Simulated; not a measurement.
Litharge PbO, treated with r²SCAN-D4 (PAW).

Settings: plane-wave cutoff 560 eV, 8×8×8 k mesh, Fermi–Dirac smearing 0.01 eV, scalar-relativistic PAW data made under PBE.

Results at a series of volumes:

| V (Å³/atom) | E − E_lowest (meV/atom) | P (GPa) |
|---|---|---|
| 19.501 | 2.29 | 0.965 |
| 19.908 | 0.54 | 0.437 |
| 20.314 | 0.00 | 0.004 |
| 20.720 | 0.45 | -0.343 |
| 21.126 | 1.68 | -0.618 |

Q: Estimate the bulk modulus and its pressure derivative from these points.

A: V0 = 20.317 Å³/atom, B0 = 19.3 GPa, B′ = 9.8 (fit to the energies at full precision).

Shape and atoms are relaxed at each volume.

Measured, for comparison: bulk modulus 23.1 GPa (temperature not stated, not corrected to a static lattice; as tabulated in Canepa et al. (2012), arXiv:1204.2842). Computed (rounded) less measured: bulk modulus -16 % (against room or unstated temperature, where such soft solids are markedly softer).

Note: the bulk modulus comes from volumes at which shape and atoms were relaxed.

Spin–orbit coupling is not included; it can shift volumes and moduli of such heavy elements.

The computed numbers hold no vibrational or temperature effects.
